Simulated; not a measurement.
HgTe (zinc blende, F-43m), the unnamed program at the PBE level (PAW), all energies at zero smearing, with the estimated change up to a 700 eV cutoff added, with one set of potentials and settings (totals compare only within such a set). Cell of 2 atoms (1 Te, 1 Hg): -20793.753 eV.

| element | reference phase | E (eV/atom) |
|---|---|---|
| Te | P3_221, 3 atoms in the cell | -6979.9590 |
| Hg | P6_3/mmc, 2 atoms in the cell | -13813.4607 |

Formation energy per atom, worked out: (-20793.753 − 1×(-6979.9590) − 1×(-13813.4607))/2 = -0.166 eV/atom (-16 kJ per mol of atoms), at 0 K, without zero-point energy or fitted corrections.

Measured, for comparison: ΔH_f (eV/atom) -0.22 [room temperature; 298 K; sources disagree; as given in Yubo Zhang, Daniil A. Kitchaev, Julia Yang et al., npj Computational Materials (2018), doi:10.1038/s41524-018-0065-z] against -0.17. The calculation is for a static lattice.

The PBE relaxation kept the symmetry of its start. The references are the lowest solids computed at this level, not always the standard phases. Spin–orbit coupling is left out wherever it is not named.

Potentials: the later of the program's two PAW sets.
